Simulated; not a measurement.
Rock-salt BaO, treated with r²SCAN+SOC (plane waves, PAW).

Settings: plane-wave cutoff 560 eV, 10×10×10 k mesh, Fermi–Dirac smearing 0.01 eV, PAW data made under PBE.

Results at a series of volumes:

```json
[
 {"V (Å³/atom)": "20.017", "E − E_lowest (meV/atom)": "20.33", "P (GPa)": "5.40"},
 {"V (Å³/atom)": "20.443", "E − E_lowest (meV/atom)": "8.69", "P (GPa)": "3.40"},
 {"V (Å³/atom)": "20.869", "E − E_lowest (meV/atom)": "2.09", "P (GPa)": "1.60"},
 {"V (Å³/atom)": "21.295", "E − E_lowest (meV/atom)": "0.00", "P (GPa)": "0.00"},
 {"V (Å³/atom)": "21.721", "E − E_lowest (meV/atom)": "1.94", "P (GPa)": "-1.44"},
 {"V (Å³/atom)": "22.147", "E − E_lowest (meV/atom)": "7.49", "P (GPa)": "-2.72"},
 {"V (Å³/atom)": "22.572", "E − E_lowest (meV/atom)": "16.28", "P (GPa)": "-3.87"}
]
```

Estimate the bulk modulus from the pressures at 20.869 and 21.721 Å³/atom, and compare it with a fit to all energies.

B = −V dP/dV. Between V = 20.869 and 21.721 Å³/atom, dP/dV = (-1.44 − (1.60))/(21.721 − 20.869) = -3.57 GPa per Å³/atom; at the midpoint 21.295 Å³/atom this gives B ≈ 76.0 GPa. The third-order Birch–Murnaghan fit gives V0 = 21.295 Å³/atom, B0 = 75.8 GPa, B′ = 4.6, which lies within 1 % of that estimate.

Measured, for comparison: bulk modulus 74.1 GPa, equilibrium volume per atom 21.25 Å³/atom (300 K, no zero-point or thermal correction; as tabulated in Santana et al. (2016), arXiv:1608.06321). Computed (rounded) less measured: bulk modulus +2 %, equilibrium volume per atom +0.2 %. A static lattice is as a rule a little smaller and stiffer than an uncorrected measurement, which can account for part of this.

The computed numbers hold no vibrational or temperature effects.
